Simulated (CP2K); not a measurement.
# PN (phosphorus nitride) at PBE/aug-cc-pVTZ

Aim: the vertical ionisation energy of PN (phosphorus nitride) at PBE/aug-cc-pVTZ, from 2 runs. 

The calculation is run with CP2K 2026.2.

9 further runs of the same task are left out: 8 that didn't finish, 1 set aside as unsound or not needed.

**Measured values to compare with.**

From NIST CCCBDB, for the gas: dipole moment 2.75 D.

How close the calculation comes is told below.

**1. The structure to begin with**

PN has 2 atoms, charge 0, and is taken as a singlet. SMILES: `N#P`. Geometry: the measured bond length.

Bond lengths: N1–P2 1.491 Å.

**2. A single-point energy at PBE/aug-cc-pVTZ**

The input, molecule.xyz:

```xyz
2

N      0.000000     0.000000     0.000000
P      0.000000     0.000000     1.490866
```

The input, mol.inp:

```
&FORCE_EVAL
  METHOD QUICKSTEP
  &DFT
    BASIS_SET_FILE_NAME ./aug_cc_pvtz.basis
    POTENTIAL_FILE_NAME POTENTIAL
    CHARGE 0
    MULTIPLICITY 1
    ! Quickstep
    &QS
      METHOD GAPW
      EPS_DEFAULT 1.0E-10
    &END QS
    &MGRID
      CUTOFF 280
      REL_CUTOFF 50
      NGRIDS 4
    &END MGRID
    &POISSON
      PERIODIC NONE
      POISSON_SOLVER MULTIPOLE
    &END POISSON
    ! SCF settings
    &SCF
      SCF_GUESS ATOMIC
      EPS_SCF 1.0E-07
      MAX_SCF 40
      &OT ON
        MINIMIZER CG
        PRECONDITIONER FULL_SINGLE_INVERSE
      &END OT
      &OUTER_SCF
        EPS_SCF 1.0E-07
        MAX_SCF 10
      &END OUTER_SCF
    &END SCF
    &XC
      &XC_FUNCTIONAL
        &GGA_X_PBE
        &END GGA_X_PBE
        &GGA_C_PBE
        &END GGA_C_PBE
      &END XC_FUNCTIONAL
    &END XC
    &PRINT
      &MOMENTS
        PERIODIC F
        REFERENCE COM
        MAX_MOMENT 1
      &END MOMENTS
      &MO_CUBES
        NLUMO 3
        NHOMO -1
        WRITE_CUBE F
      &END MO_CUBES
      &LOWDIN ON
      &END LOWDIN
      &HIRSHFELD OFF
      &END HIRSHFELD
      &MO_MOLDEN ON
        NDIGITS 8
        NLUMO 3
      &END MO_MOLDEN
    &END PRINT
  &END DFT
  ! structure
  &SUBSYS
    ! box in angstrom
    &CELL
      ABC [angstrom] 8.6 8.6 10.1
      PERIODIC NONE
    &END CELL
    &TOPOLOGY
      COORD_FILE_NAME molecule.xyz
      COORD_FILE_FORMAT XYZ
      &CENTER_COORDINATES
      &END CENTER_COORDINATES
    &END TOPOLOGY
    &KIND N
      BASIS_SET aug-cc-pVTZ
      POTENTIAL ALL
      LEBEDEV_GRID 194
      RADIAL_GRID 100
    &END KIND
    &KIND P
      BASIS_SET aug-cc-pVTZ
      POTENTIAL ALL
      LEBEDEV_GRID 194
      RADIAL_GRID 100
    &END KIND
  &END SUBSYS
&END FORCE_EVAL

&GLOBAL
  PROJECT mol
  RUN_TYPE ENERGY
  PRINT_LEVEL MEDIUM
&END GLOBAL
```

The run is started by

```sh
$ OMP_NUM_THREADS=1 cp2k.psmp -i mol.inp > mol.out 2>&1
```

What it wrote (excerpt; [...] marks lines left out):

```text
CP2K| version string:                                       CP2K version 2026.2
[...]
 GLOBAL| Method name                                                        CP2K
[...]
 GLOBAL| Run type                                                         ENERGY
[...]
 DFT| Spin restricted Kohn-Sham (RKS) calculation                            RKS
 DFT| Multiplicity                                                             1
[...]
 DFT| Charge                                                                   0
[...]
 FUNCTIONAL| GGA_X_PBE:
[...]
 FUNCTIONAL| GGA_C_PBE:
[...]
 QS| Method:                                                                GAPW
[...]
 QS| Density cutoff [a.u.]:                                                140.0
[...]
 QS| Relative density cutoff [a.u.]:                                        25.0
[...]
                             - Atoms:                                          2
[...]
                             - Spherical basis functions:                     96
[...]
 Number of electrons:                                                         22
[...]
     1 OT CG       0.80E-01    0.9     1.22652794      -336.6196368497 -3.37E+02
[...]
    15 OT CG       0.16E-02    0.9     0.00000008      -395.8841918829 -3.98E-13
  *** SCF run converged in    15 steps ***
[...]
  Overlap energy of the core charge distribution:               0.00000202141937
  Self energy of the core charge distribution:               -195.40731662486505
  Core Hamiltonian energy:                                   -201.30073243046672
  Hartree energy:                                              32.43246814552629
  Exchange-correlation energy:                                 -5.18714259725384
[...]
                     Mulliken Population Analysis
 #  Atom  Element  Kind  Atomic population                           Net charge
       1     N        1          7.515083                             -0.515083
       2     P        2         14.484917                              0.515083
 # Total charge                             22.000000                 -0.000000
[...]
  Dipole moment [Debye]
    X= -0.7324412E-06 Y=  0.3631881E-07 Z=  0.2669976E+01  Total=      2.6699760
[...]
 HOMO - LUMO gap [eV] :    4.394575
 ENERGY| Total FORCE_EVAL ( QS ) energy [hartree]           -395.884191882878042
[...]
```

Run time: 6.6 min. Hardware: 1 thread of Arm Neoverse V1, shared host; peak memory 0.48 GiB.

**3. The doublet cation**

molecule.xyz is that of step 2.

The input, calc.inp:

```
&GLOBAL
 PROJECT_NAME calc
 RUN_TYPE ENERGY
 PRINT_LEVEL MEDIUM
&END

&FORCE_EVAL
 METHOD QS
 &DFT
  BASIS_SET_FILE_NAME ./aug_cc_pvtz.basis
  POTENTIAL_FILE_NAME POTENTIAL
  CHARGE 1
  MULTIPLICITY 2
  SPIN_POLARIZED T
  &QS
   METHOD GAPW
   EPS_DEFAULT 1.0E-10
  &END
  &MGRID
   CUTOFF 280
   REL_CUTOFF 50
   NGRIDS 4
  &END
  &POISSON
   PERIODIC NONE
   POISSON_SOLVER MULTIPOLE
  &END
  &SCF
   SCF_GUESS ATOMIC
   EPS_SCF 1.0E-06
   MAX_SCF 50
   &OT
    MINIMIZER CG
    PRECONDITIONER FULL_ALL
   &END
   &OUTER_SCF
    EPS_SCF 1.0E-06
    MAX_SCF 5
   &END
  &END
  &XC
   &XC_FUNCTIONAL
    &GGA_X_PBE
    &END
    &GGA_C_PBE
    &END
   &END
  &END
  ! extra output
  &PRINT
   &MOMENTS
    PERIODIC F
    REFERENCE COM
    MAX_MOMENT 1
   &END
   &MO_CUBES
    NLUMO 3
    NHOMO -1
    WRITE_CUBE F
   &END
   &LOWDIN ON
   &END
   &HIRSHFELD OFF
   &END
  &END
 &END
 ! atoms, cell and kinds
 &SUBSYS
  &CELL
   ABC 8.6 8.6 10.1
   PERIODIC NONE
  &END
  &TOPOLOGY
   COORD_FILE_NAME molecule.xyz
   COORD_FILE_FORMAT XYZ
   &CENTER_COORDINATES
   &END
  &END
  &KIND N
   BASIS_SET aug-cc-pVTZ
   POTENTIAL ALL
   LEBEDEV_GRID 194
   RADIAL_GRID 100
  &END
  &KIND P
   BASIS_SET aug-cc-pVTZ
   POTENTIAL ALL
   LEBEDEV_GRID 194
   RADIAL_GRID 100
  &END
 &END
&END
```

The run is started by

```sh
$ OMP_NUM_THREADS=1 cp2k.psmp -i calc.inp -o calc.out
```

What it wrote (excerpt; [...] marks lines left out):

```text
CP2K| version string:                                       CP2K version 2026.2
[...]
 GLOBAL| Method name                                                        CP2K
[...]
 GLOBAL| Run type                                                         ENERGY
[...]
 DFT| Spin unrestricted (spin-polarized) Kohn-Sham calculation               UKS
 DFT| Multiplicity                                                             2
[...]
 DFT| Charge                                                                   1
[...]
 FUNCTIONAL| GGA_X_PBE:
[...]
 FUNCTIONAL| GGA_C_PBE:
[...]
 QS| Method:                                                                GAPW
[...]
 QS| Density cutoff [a.u.]:                                                140.0
[...]
 QS| Relative density cutoff [a.u.]:                                        25.0
[...]
                             - Atoms:                                          2
[...]
                             - Spherical basis functions:                     96
[...]
 Number of electrons:                                                         11
[...]
     1 OT CG       0.15E+00    1.6     0.52999564      -328.1036780600 -3.28E+02
[...]
    29 OT CG       0.24E+00    1.7     0.00000075      -395.4526975096 -3.84E-10
  *** SCF run converged in    29 steps ***
[...]
  Overlap energy of the core charge distribution:               0.00000202141937
  Self energy of the core charge distribution:               -195.40731662486505
  Core Hamiltonian energy:                                   -201.59667723787118
  Hartree energy:                                              32.91775300653743
  Exchange-correlation energy:                                 -4.88306657895807
[...]
                     Mulliken Population Analysis
 #  Atom  Element  Kind  Atomic population (alpha,beta) Net charge  Spin moment
       1     N        1         3.987790     3.140538    -0.128327     0.847252
       2     P        2         7.012210     6.859462     1.128327     0.152748
 # Total charge and spin       11.000000    10.000000     1.000000     1.000000
[...]
  Dipole moment [Debye]
    X=  0.1719092E-04 Y= -0.2473010E-03 Z=  0.1947835E+01  Total=      1.9478355
[...]
 HOMO - LUMO gap [eV] :    0.978912
 ENERGY| Total FORCE_EVAL ( QS ) energy [hartree]           -395.452697509562597
[...]
```

It took 3.3 min on 1 thread of Arm Neoverse V1, shared host; peak memory 0.58 GiB.

**4. Results**

At PBE/aug-cc-pVTZ:

| quantity | value |
| --- | --- |
| singlet PN: total energy | -395.88419 Eh |
| singlet PN: dipole moment | 2.67 D |
| singlet PN: HOMO energy | -7.72 eV |
| singlet PN: LUMO energy | -3.33 eV |
| singlet PN: HOMO–LUMO gap | 4.39 eV |
| doublet cation: total energy | -395.45270 Eh |
| doublet cation: HOMO energy (highest over α and β) | -16.69 eV |
| doublet cation: LUMO energy (lowest over α and β) | -15.71 eV |
| doublet cation: ⟨S²⟩ | 0.766 |
| vertical ionisation energy (to the doublet cation) | 11.742 eV |

Removing an electron at fixed nuclei costs 11.74 eV (271 kcal/mol). −ε(HOMO) before ionisation, 7.72 eV, is 4.02 eV below this ionisation energy. At PBE/aug-cc-pVTZ: The measured dipole moment is 2.75 D (NIST CCCBDB); the computed value is 0.08 D (2.9 %) too low.
